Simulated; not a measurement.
# BH2+ (triplet): one geometry, many settings at distance B1–H2 = 1.572 Å

What do other methods and options give for BH2+ (triplet) at this geometry, and how long do they take?

The runs use an electronic-structure code, Gaussian basis; the settings change from run to run.

12 further runs of the same task are left out: 9 that didn't finish, 3 set aside as unsound or not needed.

## Step 1: The system

The geometry derives from a PBE0/def2-TZVP stationary point (not a proven minimum). One bond is set to the value named and the two fragments are kept rigid.

3 atoms, charge 1, spin multiplicity 3.

Atoms are counted from 1 here; the program's logs count them from 0.

Bond lengths: B1–H3 1.291 Å.

## Step 2: NEVPT4(SD)(2,5)/cc-pVDZ

Input file in.yaml:

```yaml
crystal:
  periodic: [false, false, false]
  atoms:
    - {symbol: B, position_ang: [0.000000, -0.012159, -0.187818]}
    - {symbol: H, position_ang: [0.000000, 0.853136, 1.124602]}
    - {symbol: H, position_ang: [0.000000, -0.722715, 0.889904]}
basis:
  gaussian: {orbitals: cc-pVDZ}
total_charge: 1
magnetization: {spin_polarized: false, initial_magnetization: 2}
hamiltonian: {pseudopotentials: {relativity: scalar}}
correlation: {method: fic_nevpt4_sd, electrons: valence, active_space: {window: {electrons: 2, orbitals: 5}}}
accuracy: high
```

Started as:

```console
dft run in.yaml --threads 1 --pin off --events-out ev --progress --plain --max-ram 2393MiB
```

The log of the run:

```text
Functional definition: HF
  name "HF"
  cite "Fock, Z. Phys. 61, 126 (1930) doi:10.1007/BF01340294"
  parent pbe
  exchange = exact_x
  correlation = 0
468 factors; integrals over basis functions are off by at most 2.2e-9 eV
mean field evaluation 1: about -688.4885 eV, gradient 6.1e0 eV
mean field evaluation 2: about -688.4891 eV, gradient 6.1e0 eV
mean field evaluation 4: about -689.1357 eV, gradient 8.7e-1 eV
mean field evaluation 8: about -689.1561 eV, gradient 5.5e-3 eV
mean field -689.15608512 eV, -25.3260190016 hartree, gradient 1.7e-8 eV, S^2 2.000000; 0 other end points of the search recorded, 0 dependent functions left out
reference -689.15608512 eV, -25.3260190016 hartree; 4, 2 occupied and 20, 22 virtual orbitals, 468 factors
state -689.25361481 eV, -25.3296031513 hartree
state -689.25361481 eV, -25.3296031513 hartree; corrected -690.91247923 eV, -25.3905652944 hartree
WARN: 1 active orbitals are nearly empty or full. The corrections depend on them more than the energy does, and are more stable in an active space without them
Total energy: -690.91247923 eV, -25.3905652944 hartree
Relativity: scalar
```

Run time: 0.78 s. Hardware: 1 thread of Intel Xeon Platinum 8259CL at 2.50GHz, shared host.

From the report: 17 determinants; active occupations 1.00, 1.00, 0.00, 0.00, 0.00. The report marks this result as in doubt.

## Step 3: CCSD(T) on ROHF/cc-pVTZ

Input file in.yaml:

```yaml
crystal:
  periodic: [false, false, false]
  atoms:
    - {symbol: B, position_ang: [0.000000, -0.012159, -0.187818]}
    - {symbol: H, position_ang: [0.000000, 0.853136, 1.124602]}
    - {symbol: H, position_ang: [0.000000, -0.722715, 0.889904]}
basis:
  gaussian: {orbitals: cc-pVTZ, point_charges: [{charge: -0.50, position_ang: [3.853, -0.326, 0.763]}]}
total_charge: 1
magnetization: {spin_polarized: false, initial_magnetization: 2}
correlation: {method: ccsd_t, electrons: all}
scf: {lower_state_search: off}
```

Same command.

The log of the run:

```text
Functional definition: HF
  name "HF"
  cite "Fock, Z. Phys. 61, 126 (1930) doi:10.1007/BF01340294"
  parent pbe
  exchange = exact_x
  correlation = 0
these checks for a lower state are left out or cut short: stability, starts, cluster_reference, orbital_swaps, neighbouring_geometries, increment
328 factors; integrals over basis functions are off by at most 9.7e-4 eV
mean field evaluation 1: about -690.2529 eV, gradient 6.4e0 eV
mean field evaluation 2: about -690.2532 eV, gradient 6.4e0 eV
mean field evaluation 4: about -690.9466 eV, gradient 9.4e-1 eV
mean field evaluation 8: about -690.9685 eV, gradient 7.4e-3 eV
mean field -690.96851289 eV, -25.3926244936 hartree, gradient 2.3e-6 eV, S^2 2.000000; 0 other end points of the search recorded, 0 dependent functions left out
reference -690.96851289 eV, -25.3926244936 hartree; 4, 2 occupied and 54, 56 virtual orbitals, 328 factors
second order -1.72555631 eV of doubles, -0.08107682 eV of singles
cycle   1  -2.09535926 eV  change   -2.9e-1 eV  update   4.7e-2
cycle   2  -2.25156472 eV  change   -1.6e-1 eV  update   2.4e-2
cycle   3  -2.26520878 eV  change   -1.4e-2 eV  update   9.8e-3
cycle   4  -2.27066529 eV  change   -5.5e-3 eV  update   3.1e-3
cycle   5  -2.27066357 eV  change    1.7e-6 eV  update   1.1e-3
cycle   6  -2.27051913 eV  change    1.4e-4 eV  update   3.9e-4
cycle   7  -2.27067144 eV  change   -1.5e-4 eV  update   1.3e-4
cycle   8  -2.27063978 eV  change    3.2e-5 eV  update   4.0e-5
cycle   9  -2.27063952 eV  change    2.6e-7 eV  update   1.6e-5
cycle  10  -2.27064450 eV  change   -5.0e-6 eV  update   6.2e-6
perturbative correction -0.05027282 eV, -0.0018474919 hartree
Total energy: -693.28943021 eV, -25.4779166316 hartree
Checks for a lower state left out: stability, starts, cluster_reference, orbital_swaps, neighbouring_geometries, increment
```

Run time: 1.1 s. Hardware: 1 thread of Intel Xeon Platinum 8259CL at 2.50GHz, shared host.

From the report: correlation -2.3209 eV; T1 0.028; largest double amplitude 0.07.

## Step 4: CISDT/def2-TZVP

Input file in.yaml:

```yaml
crystal:
  periodic: [false, false, false]
  atoms:
    - {symbol: B, position_ang: [0.000000, -0.012159, -0.187818]}
    - {symbol: H, position_ang: [0.000000, 0.853136, 1.124602]}
    - {symbol: H, position_ang: [0.000000, -0.722715, 0.889904]}
basis:
  gaussian: {orbitals: def2-TZVP}
total_charge: 1
magnetization: {spin_polarized: false, initial_magnetization: 2}
correlation: {active_space: {ras: {orbitals: [1, 2, 39], electrons: 4, max_holes: 3, max_particles: 3}, fixed_orbitals: true}}
scf: {lower_state_search: full}
```

The command is unchanged.

The log of the run:

```text
Functional definition: HF
  name "HF"
  cite "Fock, Z. Phys. 61, 126 (1930) doi:10.1007/BF01340294"
  parent pbe
  exchange = exact_x
  correlation = 0
296 factors; integrals over basis functions are off by at most 1.2e-3 eV
mean field evaluation 1: about -688.4219 eV, gradient 6.3e0 eV
mean field evaluation 2: about -688.4229 eV, gradient 6.3e0 eV
mean field evaluation 4: about -689.1147 eV, gradient 9.4e-1 eV
mean field evaluation 8: about -689.1364 eV, gradient 7.2e-3 eV
mean field evaluation 16: about -675.0453 eV, gradient 3.0e1 eV
mean field evaluation 32: about -689.1292 eV, gradient 3.8e-1 eV
mean field -689.13640845 eV, -25.3252958972 hartree, gradient 1.2e-6 eV, S^2 2.000000; 4 other end points of the search recorded, 0 dependent functions left out
reference -689.13640845 eV, -25.3252958972 hartree; 4, 2 occupied and 39, 41 virtual orbitals, 296 factors
state -691.12410750 eV, -25.3983424899 hartree
Total energy: -691.12410750 eV, -25.3983424899 hartree
```

It took 0.93 s on 1 thread of Intel Xeon Platinum 8259CL at 2.50GHz, shared host.

From the report: 101,736 determinants.

## Step 5: CCSDT(Q) on ROHF/cc-pVDZ

Input file in.yaml:

```yaml
crystal:
  periodic: [false, false, false]
  atoms:
    - {symbol: B, position_ang: [0.000000, -0.012159, -0.187818]}
    - {symbol: H, position_ang: [0.000000, 0.853136, 1.124602]}
    - {symbol: H, position_ang: [0.000000, -0.722715, 0.889904]}
basis:
  gaussian: {orbitals: cc-pVDZ}
total_charge: 1
magnetization: {spin_polarized: false, initial_magnetization: 2}
hamiltonian: {pseudopotentials: {relativity: scalar}}
correlation: {method: ccsdt_q, electrons: outside_noble_gas, diis_vectors: 4}
```

The command is unchanged.

The log of the run:

```text
Functional definition: HF
  name "HF"
  cite "Fock, Z. Phys. 61, 126 (1930) doi:10.1007/BF01340294"
  parent pbe
  exchange = exact_x
  correlation = 0
432 factors; integrals over basis functions are off by at most 1.9e-7 eV
mean field evaluation 1: about -688.4885 eV, gradient 6.1e0 eV
mean field evaluation 2: about -688.4891 eV, gradient 6.1e0 eV
mean field evaluation 4: about -689.1357 eV, gradient 8.7e-1 eV
mean field evaluation 8: about -689.1561 eV, gradient 5.5e-3 eV
mean field evaluation 16: about -689.1561 eV, gradient 3.1e-6 eV
mean field -689.15608512 eV, -25.3260190013 hartree, gradient 3.1e-6 eV, S^2 2.000000; 0 other end points of the search recorded, 0 dependent functions left out
mean field evaluation 32: about -689.2798 eV, gradient 8.6e-1 eV
1 core orbitals not correlated: weight in the atoms' cores, before any rotation towards them, 1.000 or more for the frozen orbitals, at most 0.000 for the correlated occupied ones
reference -689.15608512 eV, -25.3260190013 hartree; 3, 1 occupied and 20, 22 virtual orbitals, 432 factors
second order -1.21168582 eV of doubles, -0.07931048 eV of singles
cycle   1  -1.59221825 eV  change   -3.0e-1 eV  update   5.0e-2
cycle   2  -1.78623256 eV  change   -1.9e-1 eV  update   2.7e-2
cycle   3  -1.81547051 eV  change   -2.9e-2 eV  update   1.1e-2
cycle   4  -1.82087607 eV  change   -5.4e-3 eV  update   3.2e-3
cycle   5  -1.81921300 eV  change    1.7e-3 eV  update   1.2e-3
cycle   6  -1.81933078 eV  change   -1.2e-4 eV  update   4.1e-4
cycle   7  -1.81958041 eV  change   -2.5e-4 eV  update   1.7e-4
cycle   8  -1.81955847 eV  change    2.2e-5 eV  update   4.6e-5
cycle   9  -1.81951627 eV  change    4.2e-5 eV  update   2.0e-5
cycle  10  -1.81950269 eV  change    1.4e-5 eV  update   7.6e-6
cycle  11  -1.81949750 eV  change    5.2e-6 eV  update   3.9e-6
cycle  12  -1.81949694 eV  change    5.6e-7 eV  update   1.9e-6
cycle  13  -1.81949644 eV  change    5.0e-7 eV  update   7.1e-7
cycle  14  -1.81949596 eV  change    4.9e-7 eV  update   3.5e-7
cycle  15  -1.81949578 eV  change    1.7e-7 eV  update   1.3e-7
perturbative correction -0.00032283 eV, -0.0000118640 hartree
Total energy: -690.97590374 eV, -25.3928961021 hartree
Relativity: scalar
```

Run time: 1.8 s. Hardware: 1 thread of Intel Xeon Platinum 8259CL at 2.50GHz, shared host.

From the report: correlation -1.8198 eV; T1 0.035; largest double amplitude 0.08.

## Step 6: NEVPT2(4,8)/def2-mTZVP

Input file in.yaml:

```yaml
crystal:
  periodic: [false, false, false]
  atoms:
    - {symbol: B, position_ang: [0.000000, -0.012159, -0.187818]}
    - {symbol: H, position_ang: [0.000000, 0.853136, 1.124602]}
    - {symbol: H, position_ang: [0.000000, -0.722715, 0.889904]}
basis:
  gaussian: {orbitals: def2-mTZVP}
total_charge: 1
magnetization: {spin_polarized: false, initial_magnetization: 2}
correlation: {method: sc_nevpt2, electrons: valence, active_space: {window: {electrons: 4, orbitals: 8}}}
output: {forces: true}
```

Same command.

The log of the run:

```text
Functional definition: HF
  name "HF"
  cite "Fock, Z. Phys. 61, 126 (1930) doi:10.1007/BF01340294"
  parent pbe
  exchange = exact_x
  correlation = 0
247 factors; integrals over basis functions are off by at most 1.0e-3 eV
mean field evaluation 1: about -688.1672 eV, gradient 6.3e0 eV
mean field evaluation 2: about -688.1687 eV, gradient 6.3e0 eV
mean field evaluation 4: about -688.8622 eV, gradient 9.2e-1 eV
mean field evaluation 8: about -688.8835 eV, gradient 6.6e-3 eV
mean field -688.88353184 eV, -25.3160028532 hartree, gradient 3.0e-6 eV, S^2 2.000000; 0 other end points of the search recorded, 0 dependent functions left out
reference -688.88353184 eV, -25.3160028532 hartree; 4, 2 occupied and 21, 23 virtual orbitals, 247 factors
state -690.17062870 eV, -25.3633027902 hartree
state -690.17062870 eV, -25.3633027902 hartree; corrected -690.41228795 eV, -25.3721836038 hartree
the calculation of the forces begins
Total energy: -690.41228795 eV, -25.3721836038 hartree
Atom 0 at     0.000000    -0.012159    -0.187818 Å, force    -0.000000     0.322135     1.956206 eV/Å
Atom 1 at     0.000000     0.853136     1.124602 Å, force     0.000000    -0.281631    -1.144312 eV/Å
Atom 2 at     0.000000    -0.722715     0.889904 Å, force    -0.000000    -0.040504    -0.811895 eV/Å
Dipole moment:     0.000000     0.042754     0.167011 e Å
```

Run time: 2.2 s. Hardware: 1 thread of Intel Xeon Platinum 8259CL at 2.50GHz, shared host.

From the report: 490 determinants; active occupations 1.94, 1.00, 0.99, 0.03, 0.02, 0.02, 0.00, 0.00.

## Step 7: CCSD(T) on ROHF/cc-pVTZ

Input file in.yaml:

```yaml
crystal:
  periodic: [false, false, false]
  atoms:
    - {symbol: B, position_ang: [0.000000, -0.012159, -0.187818]}
    - {symbol: H, position_ang: [0.000000, 0.853136, 1.124602]}
    - {symbol: H, position_ang: [0.000000, -0.722715, 0.889904]}
basis:
  gaussian: {orbitals: cc-pVTZ}
total_charge: 1
magnetization: {spin_polarized: false, initial_magnetization: 2}
correlation: {method: ccsd_t, electrons: outside_noble_gas, diis_vectors: 4}
output: {forces: true}
```

The command is unchanged.

The log of the run:

```text
Functional definition: HF
  name "HF"
  cite "Fock, Z. Phys. 61, 126 (1930) doi:10.1007/BF01340294"
  parent pbe
  exchange = exact_x
  correlation = 0
328 factors; integrals over basis functions are off by at most 9.4e-4 eV
mean field evaluation 1: about -688.4203 eV, gradient 6.4e0 eV
mean field evaluation 2: about -688.4206 eV, gradient 6.4e0 eV
mean field evaluation 4: about -689.1142 eV, gradient 9.5e-1 eV
mean field evaluation 8: about -689.1363 eV, gradient 7.5e-3 eV
mean field evaluation 16: about -689.1338 eV, gradient 2.7e-1 eV
mean field evaluation 32: about -685.5214 eV, gradient 3.8e-4 eV
mean field -689.13626417 eV, -25.3252905949 hartree, gradient 2.3e-6 eV, S^2 2.000000; 0 other end points of the search recorded, 0 dependent functions left out
1 core orbitals not correlated: weight in the atoms' cores, before any rotation towards them, 1.000 or more for the frozen orbitals, at most 0.000 for the correlated occupied ones
reference -689.13626417 eV, -25.3252905949 hartree; 3, 1 occupied and 54, 56 virtual orbitals, 328 factors
second order -1.46968689 eV of doubles, -0.08076434 eV of singles
cycle   1  -1.82732191 eV  change   -2.8e-1 eV  update   4.7e-2
cycle   2  -1.98310093 eV  change   -1.6e-1 eV  update   2.4e-2
cycle   3  -1.99846715 eV  change   -1.5e-2 eV  update   9.8e-3
cycle   4  -2.00383597 eV  change   -5.4e-3 eV  update   3.1e-3
cycle   5  -2.00374376 eV  change    9.2e-5 eV  update   1.1e-3
cycle   6  -2.00376570 eV  change   -2.2e-5 eV  update   3.8e-4
cycle   7  -2.00381940 eV  change   -5.4e-5 eV  update   1.7e-4
cycle   8  -2.00379534 eV  change    2.4e-5 eV  update   4.1e-5
cycle   9  -2.00376866 eV  change    2.7e-5 eV  update   1.8e-5
cycle  10  -2.00375952 eV  change    9.1e-6 eV  update   7.3e-6
cycle  11  -2.00375481 eV  change    4.7e-6 eV  update   3.6e-6
cycle  12  -2.00375360 eV  change    1.2e-6 eV  update   1.7e-6
perturbative correction -0.04745203 eV, -0.0017438300 hartree
the calculation of the forces begins
Total energy: -691.18746981 eV, -25.4006710117 hartree
Atom 0 at     0.000000    -0.012159    -0.187818 Å, force    -0.000000     0.509877     1.949854 eV/Å
Atom 1 at     0.000000     0.853136     1.124602 Å, force    -0.000000    -0.644623    -1.323906 eV/Å
Atom 2 at     0.000000    -0.722715     0.889904 Å, force     0.000000     0.134746    -0.625948 eV/Å
Dipole moment:    -0.000000     0.049817     0.166516 e Å
```

It took 3.2 s on 1 thread of Intel Xeon Platinum 8259CL at 2.50GHz, shared host.

From the report: correlation -2.0512 eV; T1 0.035; largest double amplitude 0.07.

## Step 8: HF/cc-pVDZ

in.yaml, as its differences from that of step 7:

```diff
@@ -7,6 +7,6 @@
 basis:
-  gaussian: {orbitals: cc-pVTZ}
+  gaussian: {orbitals: cc-pVDZ}
 total_charge: 1
 magnetization: {spin_polarized: false, initial_magnetization: 2}
-correlation: {method: ccsd_t, electrons: outside_noble_gas, diis_vectors: 4}
-output: {forces: true}
+hamiltonian: {xc: hf}
+output: {forces: true, orbitals: {seedname: orbitals}}
```

The command is unchanged.

The log of the run:

```text
Functional definition: HF
  name "HF"
  cite "Fock, Z. Phys. 61, 126 (1930) doi:10.1007/BF01340294"
  parent pbe
  exchange = exact_x
  correlation = 0
221 factors; integrals over basis functions are off by at most 1.3e-3 eV
mean field evaluation 1: about -688.3144 eV, gradient 6.1e0 eV
mean field evaluation 2: about -688.3149 eV, gradient 6.1e0 eV
mean field evaluation 4: about -688.9621 eV, gradient 8.6e-1 eV
mean field evaluation 8: about -688.9825 eV, gradient 5.5e-3 eV
mean field -688.98248672 eV, -25.3196393777 hartree, gradient 1.6e-5 eV, S^2 2.000000; 0 other end points of the search recorded, 0 dependent functions left out
the calculation of the forces begins
reference -688.98248672 eV, -25.3196393777 hartree; 4, 2 occupied and 20, 22 virtual orbitals, 221 factors
Total energy: -688.98248672 eV, -25.3196393777 hartree
Atom 0 at     0.000000    -0.012159    -0.187818 Å, force     0.000000     0.076268     2.515128 eV/Å
Atom 1 at     0.000000     0.853136     1.124602 Å, force    -0.000000    -0.455814    -1.254126 eV/Å
Atom 2 at     0.000000    -0.722715     0.889904 Å, force    -0.000000     0.379546    -1.261002 eV/Å
Dipole moment:     0.000000     0.081916     0.152305 e Å
```

It took 0.15 s on 1 thread of Intel Xeon Platinum 8259CL at 2.50GHz, shared host.

## Step 9: NEVPT4(SD)(4,6)/def2-SVPD

in.yaml, as its differences from that of step 8:

```diff
@@ -7,6 +7,5 @@
 basis:
-  gaussian: {orbitals: cc-pVDZ}
+  gaussian: {orbitals: def2-SVPD}
 total_charge: 1
 magnetization: {spin_polarized: false, initial_magnetization: 2}
-hamiltonian: {xc: hf}
-output: {forces: true, orbitals: {seedname: orbitals}}
+correlation: {method: fic_nevpt4_sd, electrons: outside_noble_gas, active_space: {window: {electrons: 4, orbitals: 6}}}
```

The command is unchanged.

The log of the run:

```text
Functional definition: HF
  name "HF"
  cite "Fock, Z. Phys. 61, 126 (1930) doi:10.1007/BF01340294"
  parent pbe
  exchange = exact_x
  correlation = 0
362 factors; integrals over basis functions are off by at most 1.5e-3 eV
mean field evaluation 1: about -687.6725 eV, gradient 6.2e0 eV
mean field evaluation 2: about -687.6724 eV, gradient 6.2e0 eV
mean field evaluation 4: about -688.3565 eV, gradient 8.6e-1 eV
mean field evaluation 8: about -688.3748 eV, gradient 5.8e-3 eV
mean field -688.37482566 eV, -25.2973082458 hartree, gradient 4.1e-6 eV, S^2 2.000000; 0 other end points of the search recorded, 0 dependent functions left out
reference -688.37482566 eV, -25.2973082458 hartree; 4, 2 occupied and 32, 34 virtual orbitals, 362 factors
state -689.46548453 eV, -25.3373892198 hartree
state -689.46548453 eV, -25.3373892198 hartree; corrected -690.15383100 eV, -25.3626854862 hartree
Total energy: -690.15383100 eV, -25.3626854862 hartree
```

Wall time 1.7 s (1 thread of Intel Xeon Platinum 8259CL at 2.50GHz, shared host).

From the report: 225 determinants; active occupations 1.96, 1.00, 0.99, 0.03, 0.02, 0.01.

## Step 10: MP2 on UHF/STO-3G

Input file in.yaml:

```yaml
crystal:
  periodic: [false, false, false]
  atoms:
    - {symbol: B, position_ang: [0.000000, -0.012159, -0.187818]}
    - {symbol: H, position_ang: [0.000000, 0.853136, 1.124602]}
    - {symbol: H, position_ang: [0.000000, -0.722715, 0.889904]}
basis:
  gaussian: {orbitals: STO-3G, fitting: {mean_field: def2-universal-jkfit}}
total_charge: 1
magnetization: {spin_polarized: true, initial_magnetization: 2}
correlation: {method: mp2, electrons: outside_noble_gas}
output: {forces: true}
```

Same command.

The log of the run:

```text
Functional definition: HF
  name "HF"
  cite "Fock, Z. Phys. 61, 126 (1930) doi:10.1007/BF01340294"
  parent pbe
  exchange = exact_x
  correlation = 0
111 factors; integrals over basis functions are off by at most 6.5e-3 eV
mean field evaluation 1: about -679.5470 eV, gradient 7.3e0 eV
mean field evaluation 2: about -680.2644 eV, gradient 3.0e0 eV
mean field evaluation 4: about -680.4554 eV, gradient 3.9e-1 eV
mean field evaluation 8: about -680.4604 eV, gradient 1.0e-6 eV
mean field -680.46040179 eV, -25.0064585332 hartree, gradient 1.0e-6 eV, S^2 2.017947; 0 other end points of the search recorded, 0 dependent functions left out
1 core orbitals not correlated: weight in the atoms' cores, before any rotation towards them, 1.000 or more for the frozen orbitals, at most 0.000 for the correlated occupied ones
reference -680.46040179 eV, -25.0064585332 hartree; 3, 1 occupied and 3, 5 virtual orbitals, 111 factors
second order -0.56227704 eV of doubles, -0.00000000 eV of singles
the calculation of the forces begins
Total energy: -681.02267884 eV, -25.0271218334 hartree
Atom 0 at     0.000000    -0.012159    -0.187818 Å, force     0.000000     0.509148     2.844795 eV/Å
Atom 1 at     0.000000     0.853136     1.124602 Å, force     0.000000    -0.323794    -1.679156 eV/Å
Atom 2 at     0.000000    -0.722715     0.889904 Å, force    -0.000000    -0.185354    -1.165639 eV/Å
Dipole moment:     0.000000     0.098618     0.117952 e Å
```

It took 0.09 s on 1 thread of Intel Xeon Platinum 8259CL at 2.50GHz, shared host.

From the report: ⟨S²⟩ of the determinant 2.018 (pure triplet: 2.00).

## Step 11: The runs in one table

Where basis and cores are those of an earlier FCI/cc-pVTZ run (-691.2019 eV), and the state is the same kind, the miss against it is given. † marks a result that the program doubts.

| level | correlated | functions | energy (eV) | from FCI (meV) | time |
| --- | --- | --- | --- | --- | --- |
| NEVPT4(SD)(2,5)/cc-pVDZ (relativity set) † | valence | 24 | -690.9125 |  | 0.78 s |
| CCSD(T) on ROHF/cc-pVTZ (beside a point charge) | all | 58 | -693.2894 |  | 1.1 s |
| CISDT/def2-TZVP | outside noble gas | 43 | -691.1241 |  | 0.93 s |
| CCSDT(Q) on ROHF/cc-pVDZ (relativity set) | outside noble gas | 24 | -690.9759 |  | 1.8 s |
| NEVPT2(4,8)/def2-mTZVP | valence | 25 | -690.4123 |  | 2.2 s |
| CCSD(T) on ROHF/cc-pVTZ | outside noble gas | 58 | -691.1875 | 14.5 | 3.2 s |
| HF/cc-pVDZ |  | 24 | -688.9825 |  | 0.15 s |
| NEVPT4(SD)(4,6)/def2-SVPD | outside noble gas | 36 | -690.1538 |  | 1.7 s |
| MP2 on UHF/STO-3G | outside noble gas | 7 | -681.0227 |  | 0.09 s |

## Step 12: Summary of results

```
quantity                           value
    runs                               9
quickest       MP2 on UHF/STO-3G, 0.09 s
 slowest  CCSD(T) on ROHF/cc-pVTZ, 3.2 s
```

Total energies in different bases, with other cores or another treatment of relativity can't be set against each other. CCSD(T) on ROHF/cc-pVTZ took 35 times as long as MP2 on UHF/STO-3G; the jobs differ in more than the method.
